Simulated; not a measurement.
**B₂H (quartet): correlated methods under varied settings at distance B1–H3 = 1.276 Å**

Aim: run B₂H (quartet) at one geometry under a spread of methods and options, and see what each costs and gives.

Computed with an electronic-structure code, Gaussian basis. Level: the settings change from run to run.

24 further runs of the same task are left out: 2 for a known fault of the program, 17 that didn't finish, 5 set aside as unsound or not needed.

### 1 The system

The geometry derives from a PBE0/def2-TZVP stationary point (not a proven minimum). One bond is set to the value named and the two fragments are kept rigid.

3 atoms, charge 0, spin multiplicity 4.

Atoms are counted from 1 here; the program's logs count them from 0.

Bond lengths: B1–B2 1.520 Å, B1–H3 1.276 Å. Angles: B2–B1–H3 180.0°.

As a file:

```xyz
3
B2H
B     0.0000    0.0000    0.0815
B     0.0000    0.0000   -1.4390
H     0.0000    0.0000    1.3575
```

### 2 MP2 on ROHF/cc-pVDZ

The input, in.yaml:

```yaml
crystal:
  periodic: [false, false, false]
  atoms:
    - {symbol: B, position_ang: [0.000000, 0.000000, 0.081476]}
    - {symbol: B, position_ang: [0.000000, 0.000000, -1.438951]}
    - {symbol: H, position_ang: [0.000000, 0.000000, 1.357476]}
basis:
  gaussian: {orbitals: cc-pVDZ}
magnetization: {spin_polarized: false, initial_magnetization: 3}
correlation: {method: mp2, electrons: valence}
scf: {lower_state_search: off}
```

The run is started by

```
$ dft run in.yaml --threads 1 --pin off --events-out ev --progress --plain --max-ram 2393MiB
```

The log of the run:

```text
Functional definition: HF
  name "HF"
  cite "Fock, Z. Phys. 61, 126 (1930) doi:10.1007/BF01340294"
  parent pbe
  exchange = exact_x
  correlation = 0
these checks for a lower state are left out or cut short: stability, starts, cluster_reference, orbital_swaps, neighbouring_geometries, increment
308 factors; integrals over basis functions are off by at most 1.4e-3 eV
mean field evaluation 1: about -1353.3711 eV, gradient 9.9e0 eV
mean field evaluation 2: about -1353.3743 eV, gradient 9.9e0 eV
mean field evaluation 4: about -1354.8766 eV, gradient 1.3e0 eV
mean field evaluation 8: about -1354.9149 eV, gradient 8.6e-2 eV
mean field -1354.91504368 eV, -49.7922094608 hartree, gradient 8.1e-7 eV, S^2 3.750000; 0 other end points of the search recorded, 0 dependent functions left out
2 core orbitals not correlated: weight in the atoms' cores, before any rotation towards them, 1.000 or more for the frozen orbitals, at most 0.000 for the correlated occupied ones
reference -1354.91504368 eV, -49.7922094608 hartree; 5, 2 occupied and 26, 29 virtual orbitals, 308 factors
second order -2.77796841 eV of doubles, -0.02107745 eV of singles
Total energy: -1357.71408953 eV, -49.8950724987 hartree
Checks for a lower state left out: stability, starts, cluster_reference, orbital_swaps, neighbouring_geometries, increment
```

Wall time 0.25 s (1 thread of Intel Xeon at 2.50GHz, shared host).

### 3 MRCISD+Q(relaxed)(5,8)/6-31G

Changes to in.yaml since step 2:

```diff
@@ -7,5 +7,4 @@
 basis:
-  gaussian: {orbitals: cc-pVDZ}
+  gaussian: {orbitals: 6-31G}
 magnetization: {spin_polarized: false, initial_magnetization: 3}
-correlation: {method: mp2, electrons: valence}
-scf: {lower_state_search: off}
+correlation: {method: fic_mrcisd_q_relaxed, electrons: valence, active_space: {window: {electrons: 5, orbitals: 8}, states: [{multiplicity: 4, weights: [1, 1]}], root: 1}}
```

Same command.

The log of the run, cut to the lines that bear on the results:

```text
Functional definition: HF
  name "HF"
  cite "Fock, Z. Phys. 61, 126 (1930) doi:10.1007/BF01340294"
  parent pbe
[...]
440 factors; integrals over basis functions are off by at most 8.6e-8 eV
[...]
mean field -1354.37754827 eV, -49.7724568688 hartree, gradient 2.5e-6 eV, S^2 3.750000; 0 other end points of the search recorded, 0 dependent functions left out
reference -1354.37754827 eV, -49.7724568688 hartree; 7, 4 occupied and 13, 16 virtual orbitals, 440 factors
state -1355.33350904 eV, -49.8075877790 hartree
state -1350.97188897 eV, -49.6473011982 hartree
contracted CI cycle   1: correlation 0.00000000 eV, 0.0000000000 hartree, residual 7.82e0 eV
contracted CI cycle   2: correlation -1.35219658 eV, -0.0496923078 hartree, residual 1.75e0 eV
contracted CI cycle   3: correlation -1.43029326 eV, -0.0525623077 hartree, residual 7.87e-1 eV
[...]
contracted CI cycle   1: correlation 0.00000000 eV, 0.0000000000 hartree, residual 7.10e0 eV
contracted CI cycle   2: correlation -1.16018680 eV, -0.0426360784 hartree, residual 1.54e0 eV
contracted CI cycle   3: correlation -1.22002979 eV, -0.0448352677 hartree, residual 5.50e-1 eV
contracted CI cycle   4: correlation -1.22743087 eV, -0.0451072526 hartree, residual 1.88e-1 eV
contracted CI cycle   5: correlation -1.22842682 eV, -0.0451438528 hartree, residual 6.76e-2 eV
contracted CI cycle   6: correlation -1.22853952 eV, -0.0451479945 hartree, residual 3.07e-2 eV
contracted CI cycle   7: correlation -1.22856057 eV, -0.0451487682 hartree, residual 1.10e-2 eV
contracted CI cycle   8: correlation -1.22856333 eV, -0.0451488697 hartree, residual 3.58e-3 eV
contracted CI cycle   9: correlation -1.22856362 eV, -0.0451488804 hartree, residual 1.22e-3 eV
state -1350.97188897 eV, -49.6473011982 hartree; corrected -1352.24613434 eV, -49.6941288516 hartree
Total energy: -1352.24613434 eV, -49.6941288516 hartree
```

It took 7.5 s on 1 thread of Intel Xeon at 2.50GHz, shared host.

From the report: 160 determinants; active occupations (of the averaged states) 1.97, 1.00, 0.74, 0.74, 0.26, 0.26, 0.03, 0.00.

### 4 MP2 on UHF/6-31G

The input, in.yaml:

```yaml
crystal:
  periodic: [false, false, false]
  atoms:
    - {symbol: B, position_ang: [0.000000, 0.000000, 0.081476]}
    - {symbol: B, position_ang: [0.000000, 0.000000, -1.438951]}
    - {symbol: H, position_ang: [0.000000, 0.000000, 1.357476]}
basis:
  gaussian: {orbitals: 6-31G}
magnetization: {spin_polarized: true, initial_magnetization: 3}
correlation: {method: mp2, electrons: all}
output: {forces: true}
```

Launched as before.

The log of the run, cut to the lines that bear on the results:

```text
Functional definition: HF
  name "HF"
  cite "Fock, Z. Phys. 61, 126 (1930) doi:10.1007/BF01340294"
  parent pbe
[...]
284 factors; integrals over basis functions are off by at most 2.5e-4 eV
[...]
mean field -1354.42087166 eV, -49.7740489741 hartree, gradient 2.9e-6 eV, S^2 3.757103; 0 other end points of the search recorded, 0 dependent functions left out
reference -1354.42087166 eV, -49.7740489741 hartree; 7, 4 occupied and 13, 16 virtual orbitals, 284 factors
second order -1.83028810 eV of doubles, -0.00000000 eV of singles
[...]
Total energy: -1356.25115976 eV, -49.8413108212 hartree
Atom 0 at     0.000000     0.000000     0.081476 Å, force     0.000000    -0.000000     2.739238 eV/Å
Atom 1 at     0.000000     0.000000    -1.438951 Å, force    -0.000000     0.000000    -0.750934 eV/Å
Atom 2 at     0.000000     0.000000     1.357476 Å, force     0.000000    -0.000000    -1.988304 eV/Å
Dipole moment:    -0.000000     0.000000     0.097454 e Å
```

Wall time 0.43 s (1 thread of Intel Xeon at 2.50GHz, shared host).

From the report: ⟨S²⟩ of the determinant 3.757 (pure quartet: 3.75).

### 5 NEVPT2(5,7)/STO-3G

The input, in.yaml:

```yaml
crystal:
  periodic: [false, false, false]
  atoms:
    - {symbol: B, position_ang: [0.000000, 0.000000, 0.081476]}
    - {symbol: B, position_ang: [0.000000, 0.000000, -1.438951]}
    - {symbol: H, position_ang: [0.000000, 0.000000, 1.357476]}
basis:
  gaussian: {orbitals: STO-3G}
magnetization: {spin_polarized: false, initial_magnetization: 3}
correlation: {method: sc_nevpt2, electrons: outside_noble_gas, active_space: {window: {electrons: 5, orbitals: 7}, states: [{multiplicity: 4, weights: [0.5, 1, 1, 1]}], root: 1}}
```

The command is unchanged.

The log of the run, cut to the lines that bear on the results:

```text
Functional definition: HF
  name "HF"
  cite "Fock, Z. Phys. 61, 126 (1930) doi:10.1007/BF01340294"
  parent pbe
[...]
167 factors; integrals over basis functions are off by at most 4.0e-8 eV
[...]
mean field -1336.01419640 eV, -49.0976161349 hartree, gradient 6.8e-7 eV, S^2 3.750000; 2 other end points of the search recorded, 0 dependent functions left out
reference -1336.01419640 eV, -49.0976161349 hartree; 7, 4 occupied and 4, 7 virtual orbitals, 167 factors
state -1337.17516205 eV, -49.1402808353 hartree
state -1332.27259197 eV, -48.9601147082 hartree
state -1332.27259197 eV, -48.9601147082 hartree
state -1332.13049624 eV, -48.9548927863 hartree
state -1337.17516205 eV, -49.1402808353 hartree; corrected -1337.88119534 eV, -49.1662270804 hartree
state -1332.27259197 eV, -48.9601147082 hartree; corrected -1332.67460039 eV, -48.9748882451 hartree
state -1332.27259197 eV, -48.9601147082 hartree; corrected -1332.67460039 eV, -48.9748882451 hartree
state -1332.13049624 eV, -48.9548927863 hartree; corrected -1332.54839808 eV, -48.9702503959 hartree
Total energy: -1332.67460039 eV, -48.9748882451 hartree
```

Wall time 0.52 s (1 thread of Intel Xeon at 2.50GHz, shared host).

From the report: 68 determinants; active occupations (of the averaged states) 1.97, 1.00, 0.57, 0.57, 0.43, 0.43, 0.03.

### 6 CASCI(5,7)/STO-3G

The input, in.yaml:

```yaml
crystal:
  periodic: [false, false, false]
  atoms:
    - {symbol: B, position_ang: [0.000000, 0.000000, 0.081476]}
    - {symbol: B, position_ang: [0.000000, 0.000000, -1.438951]}
    - {symbol: H, position_ang: [0.000000, 0.000000, 1.357476]}
basis:
  gaussian: {orbitals: STO-3G}
magnetization: {spin_polarized: false, initial_magnetization: 3}
correlation: {active_space: {window: {electrons: 5, orbitals: 7}, fixed_orbitals: true}}
```

Same command.

The log of the run:

```text
Functional definition: HF
  name "HF"
  cite "Fock, Z. Phys. 61, 126 (1930) doi:10.1007/BF01340294"
  parent pbe
  exchange = exact_x
  correlation = 0
137 factors; integrals over basis functions are off by at most 2.4e-4 eV
mean field evaluation 1: about -1334.3832 eV, gradient 9.6e0 eV
mean field evaluation 2: about -1334.3881 eV, gradient 9.5e0 eV
mean field evaluation 4: about -1335.9644 eV, gradient 2.4e0 eV
mean field evaluation 8: about -1336.0139 eV, gradient 1.3e-1 eV
mean field evaluation 16: about -1336.0128 eV, gradient 1.6e-1 eV
a density is far from that of the atoms, so the factors are made again for it
144 factors; integrals over basis functions are off by at most 1.4e-5 eV
mean field evaluation 32: about -1336.0147 eV, gradient 1.3e-1 eV
mean field -1336.01417477 eV, -49.0976153400 hartree, gradient 1.4e-6 eV, S^2 3.750000; 3 other end points of the search recorded, 0 dependent functions left out
reference -1336.01417477 eV, -49.0976153400 hartree; 7, 4 occupied and 4, 7 virtual orbitals, 144 factors
state -1336.95087068 eV, -49.1320382798 hartree
Total energy: -1336.95087068 eV, -49.1320382798 hartree
```

Run time: 0.21 s. Hardware: 1 thread of Intel Xeon at 2.50GHz, shared host.

From the report: 68 determinants; active occupations 1.98, 1.00, 0.97, 0.97, 0.04, 0.04, 0.01.

### 7 CCSDT(Q)/B on UHF/6-31G

The input, in.yaml:

```yaml
crystal:
  periodic: [false, false, false]
  atoms:
    - {symbol: B, position_ang: [0.000000, 0.000000, 0.081476]}
    - {symbol: B, position_ang: [0.000000, 0.000000, -1.438951]}
    - {symbol: H, position_ang: [0.000000, 0.000000, 1.357476]}
basis:
  gaussian: {orbitals: 6-31G, point_charges: [{charge: 0.50, position_ang: [4.495, -0.304, -0.201]}]}
magnetization: {spin_polarized: true, initial_magnetization: 3}
correlation: {method: ccsdt_q_b, electrons: outside_noble_gas}
scf: {lower_state_search: light}
output: {forces: true}
```

The command is unchanged.

The log of the run, cut to the lines that bear on the results:

```text
Functional definition: HF
  name "HF"
  cite "Fock, Z. Phys. 61, 126 (1930) doi:10.1007/BF01340294"
  parent pbe
[...]
440 factors; integrals over basis functions are off by at most 8.6e-8 eV
[...]
mean field -1354.42677298 eV, -49.7742658436 hartree, gradient 1.6e-6 eV, S^2 3.757189; 0 other end points of the search recorded, 0 dependent functions left out
2 core orbitals not correlated: weight in the atoms' cores, before any rotation towards them, 1.000 or more for the frozen orbitals, at most 0.000 for the correlated occupied ones
reference -1354.42677298 eV, -49.7742658436 hartree; 5, 2 occupied and 13, 16 virtual orbitals, 440 factors
second order -1.76789800 eV of doubles, -0.00000000 eV of singles
cycle   1  -2.13446841 eV  change   -3.7e-1 eV  update   5.8e-2
[...]
cycle  15  -2.41203503 eV  change    4.8e-7 eV  update   3.7e-7
perturbative correction -0.00414272 eV, -0.0001522421 hartree
[...]
Total energy: -1356.84295073 eV, -49.8630587381 hartree
Atom 0 at     0.000000     0.000000     0.081476 Å, force    -0.021869     0.001479     2.868854 eV/Å
Atom 1 at     0.000000     0.000000    -1.438951 Å, force     0.023330    -0.001578    -1.159432 eV/Å
Atom 2 at     0.000000     0.000000     1.357476 Å, force     0.004216    -0.000285    -1.703084 eV/Å
Dipole moment:    -0.046303     0.003131     0.084149 e Å
```

It took 11 s on 1 thread of Intel Xeon at 2.50GHz, shared host.

From the report: ⟨S²⟩ of the determinant 3.757 (pure quartet: 3.75); correlation -2.4162 eV; T1 0.018; largest double amplitude 0.10.

### 8 The runs in one table

| level | correlated | functions | energy (eV) | time |
| --- | --- | --- | --- | --- |
| MP2 on ROHF/cc-pVDZ | valence | 33 | -1357.7141 | 0.25 s |
| MRCISD+Q(relaxed)(5,8)/6-31G (excited root 1 of an average) | valence | 20 | -1352.2461 | 7.5 s |
| MP2 on UHF/6-31G | all | 20 | -1356.2512 | 0.43 s |
| NEVPT2(5,7)/STO-3G (excited root 1 of an average) | outside noble gas | 11 | -1332.6746 | 0.52 s |
| CASCI(5,7)/STO-3G |  | 11 | -1336.9509 | 0.21 s |
| CCSDT(Q)/B on UHF/6-31G (beside a point charge) | outside noble gas | 20 | -1356.8430 | 11 s |

### 9 Results

| quantity | value |
| --- | --- |
| runs | 6 |
| quickest | CASCI(5,7)/STO-3G, 0.21 s |
| slowest | CCSDT(Q)/B on UHF/6-31G (beside a point charge), 11 s |

In words: Total energies in different bases, with other cores or another treatment of relativity can't be set against each other. CCSDT(Q)/B on UHF/6-31G (beside a point charge) took 53 times as long as CASCI(5,7)/STO-3G; the jobs differ in more than the method.
